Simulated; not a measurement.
**AlBH (quartet): one geometry, many settings at scale of all distances = 2.421**

What do other methods and options give for AlBH (quartet) at this geometry, and how long do they take?

Program: an electronic-structure code, Gaussian basis. Level of theory: the settings change from run to run. These are calculated values, not measurements.

16 further runs of the same task are left out: 10 that didn't finish, 6 set aside as unsound or not needed. Runs told in other sessions of the task aren't counted.

**1. What is computed**

The geometry derives from a PBE0/def2-TZVP stationary point (not a proven minimum). All distances are scaled together.

3 atoms, charge 0, spin multiplicity 4.

Atoms are counted from 1 here; the program's logs count them from 0.

No contacts short enough for the rule that draws bonds.

**2. MP2 on UHF/aug-cc-pVDZ**

Contents of in.yaml:

```yaml
crystal:
  periodic: [false, false, false]
  atoms:
    - {symbol: B, position_ang: [0.000000, 0.000000, 0.609850]}
    - {symbol: Al, position_ang: [0.000000, 0.000000, -4.088827]}
    - {symbol: H, position_ang: [0.000000, 0.000000, 3.478977]}
basis:
  gaussian: {orbitals: aug-cc-pVDZ}
magnetization: {spin_polarized: true, initial_magnetization: 3}
correlation: {method: mp2, electrons: valence}
output: {forces: true}
```

Command:

```bash
$ dft run in.yaml --threads 1 --pin off --events-out ev --progress --plain --max-ram 2393MiB
```

The log of the run, cut to the lines that bear on the results:

```text
Functional definition: HF
  name "HF"
  cite "Fock, Z. Phys. 61, 126 (1930) doi:10.1007/BF01340294"
  parent pbe
[...]
586 factors; integrals over basis functions are off by at most 7.7e-4 eV
[...]
mean field -7262.84342823 eV, -266.9045730553 hartree, gradient 2.5e-8 eV, S^2 3.781721; 28 other end points of the search recorded, 0 dependent functions left out
6 core orbitals not correlated: weight in the atoms' cores, before any rotation towards them, 1.000 or more for the frozen orbitals, at most 0.000 for the correlated occupied ones
reference -7262.84342823 eV, -266.9045730553 hartree; 5, 2 occupied and 48, 51 virtual orbitals, 586 factors
second order -1.89928320 eV of doubles, -0.00000000 eV of singles
[...]
Total energy: -7264.74271142 eV, -266.9743704254 hartree
Atom 0 at     0.000000     0.000000     0.609850 Å, force     0.000000    -0.000000    -0.066918 eV/Å
Atom 1 at     0.000000     0.000000    -4.088827 Å, force    -0.000000    -0.000000     0.062039 eV/Å
Atom 2 at     0.000000     0.000000     3.478977 Å, force     0.000000     0.000000     0.004879 eV/Å
Dipole moment:    -0.000000    -0.000000    -0.084083 e Å
```

It took 6.5 s on 1 thread of Arm Neoverse V1, shared host.

From the report: ⟨S²⟩ of the determinant 3.782 (pure quartet: 3.75).

**3. NEVPT2(3,8)/6-31G**

Contents of in.yaml:

```yaml
crystal:
  periodic: [false, false, false]
  atoms:
    - {symbol: B, position_ang: [0.000000, 0.000000, 0.609850]}
    - {symbol: Al, position_ang: [0.000000, 0.000000, -4.088827]}
    - {symbol: H, position_ang: [0.000000, 0.000000, 3.478977]}
basis:
  gaussian: {orbitals: 6-31G}
magnetization: {spin_polarized: false, initial_magnetization: 3}
correlation: {method: sc_nevpt2, electrons: outside_noble_gas, active_space: {window: {electrons: 3, orbitals: 8}, states: [{multiplicity: 4, weights: [1, 1, 1]}]}}
output: {forces: true}
```

The command is unchanged.

The log of the run, cut to the lines that bear on the results:

```text
Functional definition: HF
  name "HF"
  cite "Fock, Z. Phys. 61, 126 (1930) doi:10.1007/BF01340294"
  parent pbe
[...]
482 factors; integrals over basis functions are off by at most 1.5e-7 eV
[...]
mean field -7261.96484709 eV, -266.8722857941 hartree, gradient 6.7e-7 eV, S^2 3.750000; 20 other end points of the search recorded, 0 dependent functions left out
reference -7261.96484709 eV, -266.8722857941 hartree; 11, 8 occupied and 13, 16 virtual orbitals, 482 factors
state -7261.97536466 eV, -266.8726723075 hartree
state -7261.97297750 eV, -266.8725845812 hartree
state -7261.95425583 eV, -266.8718965725 hartree
state -7261.97536466 eV, -266.8726723075 hartree; corrected -7262.94805457 eV, -266.9084180025 hartree
state -7261.97297750 eV, -266.8725845812 hartree; corrected -7262.90368591 eV, -266.9067874844 hartree
state -7261.95425583 eV, -266.8718965725 hartree; corrected -7262.90294026 eV, -266.9067600822 hartree
WARN: 1 active orbitals are nearly empty or full. The corrections depend on them more than the energy does, and are more stable in an active space without them
[...]
Total energy: -7262.91822692 eV, -266.9073218564 hartree
Atom 0 at     0.000000     0.000000     0.609850 Å, force    -0.000000     0.000000    -0.073071 eV/Å
Atom 1 at     0.000000     0.000000    -4.088827 Å, force    -0.000000    -0.000000     0.046959 eV/Å
Atom 2 at     0.000000     0.000000     3.478977 Å, force     0.000000    -0.000000     0.026112 eV/Å
Dipole moment:    -0.000000     0.000000    -0.027814 e Å
```

It took 5.5 s on 1 thread of Arm Neoverse V1, shared host.

From the report: 25 determinants; active occupations (of the averaged states) 1.00, 0.63, 0.49, 0.48, 0.19, 0.18, 0.04, 0.00. The report marks this result as in doubt.

**4. BCCD on ROHF/aug-cc-pVDZ**

Contents of in.yaml:

```yaml
crystal:
  periodic: [false, false, false]
  atoms:
    - {symbol: B, position_ang: [0.000000, 0.000000, 0.609850]}
    - {symbol: Al, position_ang: [0.000000, 0.000000, -4.088827]}
    - {symbol: H, position_ang: [0.000000, 0.000000, 3.478977]}
basis:
  gaussian: {orbitals: aug-cc-pVDZ, point_charges: [{charge: -0.50, position_ang: [3.856, 0.372, 0.590]}]}
magnetization: {spin_polarized: false, initial_magnetization: 3}
correlation: {method: bccd, electrons: outside_noble_gas, diis_vectors: 4}
```

The command is unchanged.

The log of the run, cut to the lines that bear on the results:

```text
Functional definition: HF
  name "HF"
  cite "Fock, Z. Phys. 61, 126 (1930) doi:10.1007/BF01340294"
  parent pbe
[...]
586 factors; integrals over basis functions are off by at most 7.7e-4 eV
[...]
mean field -7262.72219204 eV, -266.9001177074 hartree, gradient 2.1e-8 eV, S^2 3.750000; 23 other end points of the search recorded, 0 dependent functions left out
[...]
determinant -7262.72219204 eV, -266.9001177074 hartree, with singles and doubles -7265.89713150 eV, -267.0167945805 hartree
determinant -7262.70242772 eV, -266.8993913822 hartree, with singles and doubles -7265.86940617 eV, -267.0157756937 hartree
determinant -7262.66260601 eV, -266.8979279612 hartree, with singles and doubles -7265.83969524 eV, -267.0146838372 hartree
determinant -7262.59910385 eV, -266.8955943001 hartree, with singles and doubles -7265.78084979 eV, -267.0125213067 hartree
[...]
determinant -7262.59910385 eV, -266.8955943001 hartree, with singles and doubles -7265.76160318 eV, -267.0118140067 hartree
determinant -7262.59773334 eV, -266.8955439346 hartree, with singles and doubles -7265.75254386 eV, -267.0114810828 hartree
determinant -7262.55868697 eV, -266.8941090072 hartree, with singles and doubles -7265.71654555 eV, -267.0101581695 hartree
determinant -7262.43331270 eV, -266.8895015875 hartree, with singles and doubles -7265.59935967 eV, -267.0058516678 hartree
6 core orbitals not correlated: weight in the atoms' cores, before any rotation towards them, 1.000 or more for the frozen orbitals, at most 0.000 for the correlated occupied ones
reference -7262.72219204 eV, -266.9001177074 hartree; 5, 2 occupied and 48, 51 virtual orbitals, 586 factors
second order -1.97010671 eV of doubles, -0.11703334 eV of singles
cycle   1  -3.16236283 eV  change   -7.7e-3 eV  update   4.3e-3
[...]
cycle  22  -3.15766689 eV  change    7.5e-8 eV  update   8.0e-6
Total energy: -7265.87985892 eV, -267.0161598252 hartree
```

Run time: 31 s. Hardware: 1 thread of Arm Neoverse V1, shared host.

From the report: correlation -3.1577 eV; largest double amplitude 0.06.

**5. CCSDT(Q) on UHF/6-31G***

Contents of in.yaml:

```yaml
crystal:
  periodic: [false, false, false]
  atoms:
    - {symbol: B, position_ang: [0.000000, 0.000000, 0.609850]}
    - {symbol: Al, position_ang: [0.000000, 0.000000, -4.088827]}
    - {symbol: H, position_ang: [0.000000, 0.000000, 3.478977]}
basis:
  gaussian: {orbitals: "6-31G*"}
magnetization: {spin_polarized: true, initial_magnetization: 3}
correlation: {method: ccsdt_q, electrons: valence}
```

The command is unchanged.

The log of the run, cut to the lines that bear on the results:

```text
Functional definition: HF
  name "HF"
  cite "Fock, Z. Phys. 61, 126 (1930) doi:10.1007/BF01340294"
  parent pbe
[...]
551 factors; integrals over basis functions are off by at most 1.8e-7 eV
[...]
mean field -7262.11978887 eV, -266.8779797992 hartree, gradient 1.6e-6 eV, S^2 3.764547; 38 other end points of the search recorded, 0 dependent functions left out
determinant -7262.11978887 eV, -266.8779797992 hartree, with singles and doubles -7264.86899874 eV, -266.9790113988 hartree
determinant -7262.10351637 eV, -266.8773817962 hartree, with singles and doubles -7264.85008220 eV, -266.9783162285 hartree
determinant -7262.09209514 eV, -266.8769620735 hartree, with singles and doubles -7264.83894584 eV, -266.9779069750 hartree
determinant -7261.99117750 eV, -266.8732534186 hartree, with singles and doubles -7264.74566391 eV, -266.9744789274 hartree
[...]
determinant -7262.09209514 eV, -266.8769620735 hartree, with singles and doubles -7264.84079347 eV, -266.9779748741 hartree
determinant -7261.99117750 eV, -266.8732534186 hartree, with singles and doubles -7264.74565711 eV, -266.9744786772 hartree
determinant -7261.87161609 eV, -266.8688596180 hartree, with singles and doubles -7264.63439200 eV, -266.9703897600 hartree
6 core orbitals not correlated: weight in the atoms' cores, before any rotation towards them, 1.000 or more for the frozen orbitals, at most 0.000 for the correlated occupied ones
reference -7262.11978887 eV, -266.8779797992 hartree; 5, 2 occupied and 25, 28 virtual orbitals, 551 factors
second order -1.80503683 eV of doubles, -0.00000000 eV of singles
cycle   1  -2.36022557 eV  change   -5.6e-1 eV  update   8.3e-2
[...]
cycle  47  -2.80382741 eV  change    4.4e-8 eV  update   6.8e-7
perturbative correction -0.00126057 eV, -0.0000463251 hartree
Total energy: -7264.92487685 eV, -266.9810648813 hartree
```

It took 15 s on 1 thread of Arm Neoverse V1, shared host.

From the report: ⟨S²⟩ of the determinant 3.765 (pure quartet: 3.75); correlation -2.8051 eV; T1 0.015; largest double amplitude 0.13.

**6. CASSCF(3,5)/6-31G***

Contents of in.yaml:

```yaml
crystal:
  periodic: [false, false, false]
  atoms:
    - {symbol: B, position_ang: [0.000000, 0.000000, 0.609850]}
    - {symbol: Al, position_ang: [0.000000, 0.000000, -4.088827]}
    - {symbol: H, position_ang: [0.000000, 0.000000, 3.478977]}
basis:
  gaussian: {orbitals: "6-31G*", point_charges: [{charge: 1.00, position_ang: [2.503, 0.915, -0.079]}]}
magnetization: {spin_polarized: false, initial_magnetization: 3}
correlation: {active_space: {window: {electrons: 3, orbitals: 5}}}
```

Same command.

The log of the run, cut to the lines that bear on the results:

```text
Functional definition: HF
  name "HF"
  cite "Fock, Z. Phys. 61, 126 (1930) doi:10.1007/BF01340294"
  parent pbe
[...]
339 factors; integrals over basis functions are off by at most 3.5e-4 eV
[...]
mean field -7262.95235768 eV, -266.9085761388 hartree, gradient 2.6e-6 eV, S^2 3.750000; 15 other end points of the search recorded, 0 dependent functions left out
reference -7262.95235768 eV, -266.9085761388 hartree; 11, 8 occupied and 25, 28 virtual orbitals, 339 factors
state -7262.96143048 eV, -266.9089095579 hartree
Total energy: -7262.96143048 eV, -266.9089095579 hartree
```

Wall time 1.7 s (1 thread of Arm Neoverse V1, shared host).

From the report: 10 determinants; active occupations 1.00, 1.00, 1.00, 0.00, 0.00.

**7. All runs side by side**

 † marks a result that the program doubts.

| level | correlated | functions | energy (eV) | time |
| --- | --- | --- | --- | --- |
| MP2 on UHF/aug-cc-pVDZ | valence | 59 | -7264.7427 | 6.5 s |
| NEVPT2(3,8)/6-31G (mean of several states) † | outside noble gas | 24 | -7262.9182 | 5.5 s |
| BCCD on ROHF/aug-cc-pVDZ (beside a point charge) | outside noble gas | 59 | -7265.8799 | 31 s |
| CCSDT(Q) on UHF/6-31G* | valence | 36 | -7264.9249 | 15 s |
| CASSCF(3,5)/6-31G* (beside a point charge) |  | 36 | -7262.9614 | 1.7 s |

**8. What came out**

```
quantity                                                   value
    runs                                                       5
quickest       CASSCF(3,5)/6-31G* (beside a point charge), 1.7 s
 slowest  BCCD on ROHF/aug-cc-pVDZ (beside a point charge), 31 s
```

Total energies in different bases, with other cores or another treatment of relativity can't be set against each other. BCCD on ROHF/aug-cc-pVDZ (beside a point charge) took 18 times as long as CASSCF(3,5)/6-31G* (beside a point charge); the jobs differ in more than the method.
